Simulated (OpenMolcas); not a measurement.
# BH2ClO (SMILES OBCl), step by step, part 3 of 3

OpenMolcas 26.06. Earlier steps stand in the parts before.

## 6. An energy scan at MC-PDFT[tPBE](2,2)/ANO-RCC-VDZP (DKH2) (run 5)

File step5.inp:

```
>>> COPY $CurrDir/step2.RasOrb $Project.RasOrb
>>> ForEach K in (1, 2, 3, 4, 5, 6, 7, 8, 9)

&GATEWAY
 Coord = $CurrDir/point$K.xyz
 Basis = ANO-RCC-VDZP
 Group = NoSym

&SEWARD

&RASSCF
 FileOrb = $Project.RasOrb
 Spin = 1
 Nactel = 2 0 0
 Inactive = 15
 Ras2 = 2
 OrbListing = Nothing
 OrbAppear = Compact

&MCPDFT
 KSDFT = T:PBE
>>> EndDo
```

Command:

```console
$ export MOLCAS_MEM=1860
$ pymolcas step5.inp > step5.log
```

Log:

```text
--- Start Module: gateway ---

                                              &GATEWAY

                       available to each process: 1.9 GB of memory, 1 thread

++    Symmetry information:
      ---------------------

                    Character Table for C1

                             E
                    a        1  x, y, xy, Rz, z, xz, Ry, yz, Rx, I
--

++    Basis set information:
      ----------------------

      Basis set label: O.ANO-RCC...3S2P1D.

      Electronic valence basis set:
      ------------------
      Associated Effective Charge   8.000000 au
      Associated Actual Charge      8.000000 au
      Nuclear Model: Point charge

      Shell  nPrim  nBasis  Cartesian Spherical Contaminant
         s      14       3        X
         p       9       2        X
         d       4       1                 X

      Basis set label: B.ANO-RCC...3S2P1D.

      Electronic valence basis set:
      ------------------
      Associated Effective Charge   5.000000 au
      Associated Actual Charge      5.000000 au
      Nuclear Model: Point charge

      Shell  nPrim  nBasis  Cartesian Spherical Contaminant
         s      14       3        X
         p       9       2        X
         d       5       1                 X

      Basis set label: CL.ANO-RCC...4S3P1D.

      Electronic valence basis set:
      ------------------
      Associated Effective Charge  17.000000 au
      Associated Actual Charge     17.000000 au
      Nuclear Model: Point charge

      Shell  nPrim  nBasis  Cartesian Spherical Contaminant
         s      17       4        X
         p      12       3        X
         d       5       1                 X

      Basis set label: H.ANO-RCC...2S1P.

      Electronic valence basis set:
      ------------------
      Associated Effective Charge   1.000000 au
      Associated Actual Charge      1.000000 au
      Nuclear Model: Point charge

      Shell  nPrim  nBasis  Cartesian Spherical Contaminant
         s       8       2        X
         p       4       1        X
--

++    Molecular structure info:
      -------------------------

                    ************************************************
                    **** Cartesian Coordinates / bohr, angstrom ****
                    ************************************************

     Center  Label                x              y              z                     x              y              z
        1      O1              -1.471993      -1.296976       0.087166             -0.778945      -0.686330       0.046126
        2      B2               0.875614      -0.387262       0.353239              0.463355      -0.204930       0.186926
        3      CL3              1.649646       2.699039      -0.654363              0.872955       1.428270      -0.346274
        4      H4              -2.633040      -0.125723      -0.681575             -1.393345      -0.066530      -0.360674
        5      H5               2.311702      -1.540316       1.187882              1.223300      -0.815100       0.628600

                    ***************************************
                    *    InterNuclear Distances / bohr    *
                    ***************************************

               1 O1            2 B2            3 CL3           4 H4            5 H5
    1 O1       0.000000
    2 B2       2.531725        0.000000
    3 CL3      5.124707        3.337610        0.000000
    4 H4       1.819567        3.667410        5.130441        0.000000
    5 H5       3.948055        2.022007        4.669509        5.472332        0.000000

                    *******************************************
                    *    InterNuclear Distances / angstrom    *
                    *******************************************

               1 O1            2 B2            3 CL3           4 H4            5 H5
    1 O1       0.000000
    2 B2       1.339731        0.000000
    3 CL3      2.711878        1.766187        0.000000
    4 H4       0.962874        1.940710        2.714913        0.000000
    5 H5       2.089221        1.070000        2.470998        2.895833        0.000000

                    **************************************
                    *    Valence Bond Angles / degree    *
                    **************************************
                          Atom centers                 Phi
                      2 B2       1 O1       4 H4       113.88
                      1 O1       2 B2       5 H5       119.81

           ***************************************************************
           *              Valence Dihedral Angles / degree               *
           ***************************************************************
                    Atom centers                       Phi1     Phi2     Theta
           4 H4       1 O1       2 B2       5 H5        113.88   119.81  -180.00
--

            Nuclear Potential Energy             85.20097705 au

--- Stop Module: gateway /rc=_RC_ALL_IS_WELL_ ---

--- Start Module: seward ---

                                              &SEWARD

                       available to each process: 1.9 GB of memory, 1 thread

[... 130 lines left out ...]
      Convergence after 10 iterations
[... 12 lines left out ...]
      conf/sym  11     Coeff  Weight
[... 14 lines left out ...]
      RASSCF energy for state  1                   -561.83530830
[... 42 lines left out ...]
      Dipole Moment (debye):
[... 108 lines left out ...]
      Wave function energy weight                0.00
[... 253 lines left out ...]
      Nuclear repulsion energy =   84.72081107
[... 89 lines left out ...]
      printout of CI-coefficients larger than  0.05 for root  1
[... 9 lines left out ...]
      *                                                    Final results                                                     *
[... 19 lines left out ...]
::    RASSCF root number  1 Total energy:   -561.84539752
[... 82 lines left out ...]
      Spin density orbitals for root   1 are written to the SPDORB.1 file
[... 117 lines left out ...]
      Total MCPDFT energy for state   1                                  -562.77706796
[... 270 lines left out ...]
      Convergence after  9 iterations
[... 12 lines left out ...]
      conf/sym  11     Coeff  Weight
[... 14 lines left out ...]
      RASSCF energy for state  1                   -561.84159452
[... 42 lines left out ...]
      Dipole Moment (debye):
[... 108 lines left out ...]
      Wave function energy weight                0.00
[... 253 lines left out ...]
      Nuclear repulsion energy =   83.75458335
[... 89 lines left out ...]
      printout of CI-coefficients larger than  0.05 for root  1
[... 9 lines left out ...]
      *                                                    Final results                                                     *
[... 19 lines left out ...]
::    RASSCF root number  1 Total energy:   -561.82319723
[... 82 lines left out ...]
      Spin density orbitals for root   1 are written to the SPDORB.1 file
[... 117 lines left out ...]
      Total MCPDFT energy for state   1                                  -562.75372739
[... 263 lines left out ...]
      Convergence after  9 iterations
[... 12 lines left out ...]
      conf/sym  11     Coeff  Weight
[... 14 lines left out ...]
      RASSCF energy for state  1                   -561.79087045
[... 42 lines left out ...]
      Dipole Moment (debye):
[... 108 lines left out ...]
      Wave function energy weight                0.00
[... 246 lines left out ...]
      Nuclear repulsion energy =   82.52556890
[... 89 lines left out ...]
      printout of CI-coefficients larger than  0.05 for root  1
[... 9 lines left out ...]
      *                                                    Final results                                                     *
[... 19 lines left out ...]
::    RASSCF root number  1 Total energy:   -561.75295800
[... 82 lines left out ...]
      Spin density orbitals for root   1 are written to the SPDORB.1 file
[... 117 lines left out ...]
      Total MCPDFT energy for state   1                                  -562.67979420
[... 263 lines left out ...]
      Convergence after  9 iterations
[... 12 lines left out ...]
      conf/sym  11     Coeff  Weight
[... 14 lines left out ...]
      RASSCF energy for state  1                   -561.71957429
[... 42 lines left out ...]
      Dipole Moment (debye):
[... 108 lines left out ...]
      Wave function energy weight                0.00
[... 246 lines left out ...]
      Nuclear repulsion energy =   81.30044076
[... 89 lines left out ...]
      printout of CI-coefficients larger than  0.05 for root  1
[... 9 lines left out ...]
      *                                                    Final results                                                     *
[... 19 lines left out ...]
::    RASSCF root number  1 Total energy:   -561.69611265
[... 82 lines left out ...]
      Spin density orbitals for root   1 are written to the SPDORB.1 file
[... 117 lines left out ...]
      Total MCPDFT energy for state   1                                  -562.61286126
[... 263 lines left out ...]
      Convergence after  9 iterations
[... 12 lines left out ...]
      conf/sym  11     Coeff  Weight
[... 14 lines left out ...]
      RASSCF energy for state  1                   -561.68596749
[... 42 lines left out ...]
      Dipole Moment (debye):
[... 11 lines left out ...]
      LoProp population analysis for root number:  1
      -----------------------------------------------

++    LoProp analysis:
      ----------------

++    Static properties:
      ------------------

      LoProp Charges per center

                   O1       B2       CL3      H4       H5
      Nuclear      8.0000   5.0000  17.0000   1.0000   1.0000
      Electronic  -8.5226  -4.6990 -17.1327  -0.6416  -1.0041

      Total       -0.5226   0.3010  -0.1327   0.3584  -0.0041
--

      Natural Bond Order analysis for root number:  1

++    Natural Bond Order analysis
      ---------------------------
      Based on LoProp computed density
      -------------------------------------------------------------------------------------
      Atom A       Atom B       Bond Order
      -------------------------------------------------------------------------------------
      NBO located      0.998 non-bonded electrons on atom O1
      NBO located      0.994 non-bonded electrons on atom B2
      NBO located      1.009 non-bonded electrons on atom CL3
      NBO located      0.999 non-bonded electrons on atom CL3
      NBO located      1.000 non-bonded electrons on atom CL3
      NBO located      1.000 non-bonded electrons on atom CL3
      NBO located      1.000 non-bonded electrons on atom CL3
      NBO located      1.000 non-bonded electrons on atom CL3
      The remaining    9.014 electrons are to be considered as diffuse
--

--

      Average orbitals are written to the RASORB file
      Natural orbitals for root   1 are written to the RASORB.1 file
      Spin density orbitals for root   1 are written to the SPDORB.1 file

--- Stop Module: rasscf /rc=_RC_ALL_IS_WELL_ ---
--- Module rasscf spent 1 second ---

--- Start Module: mcpdft ---

                                              &MCPDFT

                       available to each process: 1.9 GB of memory, 1 thread

 ###############################################################################
 ###    WARNING: Deprecation warning: KSDF should be replaced                ###
 ###    with FUNC keyword                                                    ###
 ###############################################################################

++    Wave function specifications:
      -----------------------------

      Number of closed shell electrons          30
      Number of electrons in active shells       2
      Max number of holes in RAS1 space          0
      Max nr of electrons in RAS3 space          0
      Number of inactive orbitals               15
      Number of active orbitals                  2
      Number of secondary orbitals              39
      Spin quantum number                      0.0
      State symmetry                             1
      Number of CSFs                             3
      Number of RASSCF root(s) available         1
--

++    Orbital specifications:
      -----------------------

      Symmetry species                           1
                                                 a
      Frozen orbitals                            0
      Inactive orbitals                         15
      Active orbitals                            2
      RAS1 orbitals                              0
      RAS2 orbitals                              2
      RAS3 orbitals                              0
      Secondary orbitals                        39
      Deleted orbitals                           0
      Number of basis functions                 56
--

++    MCPDFT specifications:
      ----------------------

      Cholesky decomposition                     Off
      Type of calculation                        MC-PDFT
      On-Top Functional                          T:PBE
      Exchange scaling factor                    1.00
      Correlation scaling factor                 1.00
      Wave function energy weight                0.00
--

      Numerical integration parameters
      --------------------------------
      Radial quadrature type:                         MHL
      Size of radial grid:                            75
      Lebedev angular grid:                           29
      Angular grid pruned with the crowding factor:  3.00E+00
                                 and fading factor:  6.00E+00
      Screening threshold for integral computation:   1.00E-11
      Radial quadrature accuracy:                     1.00E-25
      Maximum batch size:                             128
      AO values are stored on disk

++    DFT functional specifications:
      ------------------------------
      Using Libxc version: 6.2.2
      Please cite the following reference:
      S. Lehtola, C. Steigemann, M. J.T. Oliveira, and M. A.L. Marques.,  SoftwareX 7, 1–5 (2018) doi:10.1016/j.softx.2017.11.002

      * Perdew, Burke & Ernzerhof
        - J. P. Perdew, K. Burke, and M. Ernzerhof.,  Phys. Rev. Lett. 77, 3865 (1996) doi:10.1103/PhysRevLett.77.3865
        - J. P. Perdew, K. Burke, and M. Ernzerhof.,  Phys. Rev. Lett. 78, 1396 (1997) doi:10.1103/PhysRevLett.78.1396
      * Perdew, Burke & Ernzerhof
        - J. P. Perdew, K. Burke, and M. Ernzerhof.,  Phys. Rev. Lett. 77, 3865 (1996) doi:10.1103/PhysRevLett.77.3865
        - J. P. Perdew, K. Burke, and M. Ernzerhof.,  Phys. Rev. Lett. 78, 1396 (1997) doi:10.1103/PhysRevLett.78.1396
--
   File JOBOLD not found -- use JOBIPH.
      The MO-coefficients are taken from the file:
      JOBIPH
 Reference MC-SCF energies taken from JOBIPH

++    MC-PDFT RESULTS, STATE 0001
      ---------------------------

      MCSCF reference energy                                             -561.68596749

      Integrated total density:                                                 32.000
      Integrated alpha density before functional transformation:                16.000
      Integrated  beta density before functional transformation:                16.000
      Integrated alpha density  after functional transformation:                16.957
      Integrated  beta density  after functional transformation:                15.043
      Integrated alpha tau     before functional transformation:                 0.000
      Integrated  beta tau     before functional transformation:                 0.000
      Integrated alpha tau      after functional transformation:                 0.000
      Integrated  beta tau      after functional transformation:                 0.000
      NOTE:
      Densities after transformation are intermediate quantities
      and should not be interpreted as real spin densities

      Exchange energy scaling factor                                          1.000000
      Correlation energy scaling factor                                       1.000000

      Integrated alpha exchange energy                                      -20.516729
      Integrated beta  exchange energy                                      -19.838503
      Integrated  correlation   energy                                       -1.112980

      Nuclear Repulsion energy                                             80.60411909
      CASSCF contribution energy                                         -521.13177536
      On-top energy                                                       -41.46821095

      Total MCPDFT energy for state   1                                  -562.59998631
--

::    MCPDFT root number  1 Total energy:   -562.59998631

--- Stop Module: mcpdft /rc=_RC_ALL_IS_WELL_ ---

>>> END FOREACH

.##################.
.# Happy landing! #.
.##################.

    Timing: Wall=74.37 User=66.94 System=7.30
```

Wall time 75 s (1 thread of Intel Xeon Platinum 8259CL at 2.50GHz (Skylake/Cascade Lake), shared host); peak memory 0.39 GiB.

The scan, from its lowest point:

```
H5–B2 (Å)  energy (kJ/mol)
    1.070             24.5
    1.189              0.0
    1.308             11.3
    1.486             61.3
    1.724            149.2
    2.021            255.4
    2.378            354.7
    2.853            431.1
    3.566            464.9
```

## 7. Outcome

This closing draws on all 3 parts.

| quantity | value |
| --- | --- |
| run 1, HF/ANO-RCC-MB: total energy | -561.62070 Eh |
| run 1, HF/ANO-RCC-MB: dipole moment | 1.23 D |
| run 1, HF/ANO-RCC-MB: HOMO energy | -13.41 eV |
| run 1, HF/ANO-RCC-MB: LUMO energy | 2.73 eV |
| run 1, HF/ANO-RCC-MB: HOMO–LUMO gap | 16.15 eV |
| run 2, CASSCF(2,2)/ANO-RCC-VDZP: total energy | -561.84539 Eh |
| run 2, CASSCF(2,2)/ANO-RCC-VDZP: dipole moment (CASSCF density) | 0.90 D |
| run 3, CASPT2(2,2)/ANO-RCC-VDZP: lowest energy of the scan | -562.25326 Eh |
| run 4, SC-NEVPT2(2,2)/ANO-RCC-VDZP: lowest energy of the scan | -562.24900 Eh |
| run 5, MC-PDFT[tPBE](2,2)/ANO-RCC-VDZP: lowest energy of the scan | -562.77707 Eh |

What this shows: Mulliken charges (run 1, HF/ANO-RCC-MB) run from -0.69 on O1 to +0.44 on B2; they depend strongly on the basis.
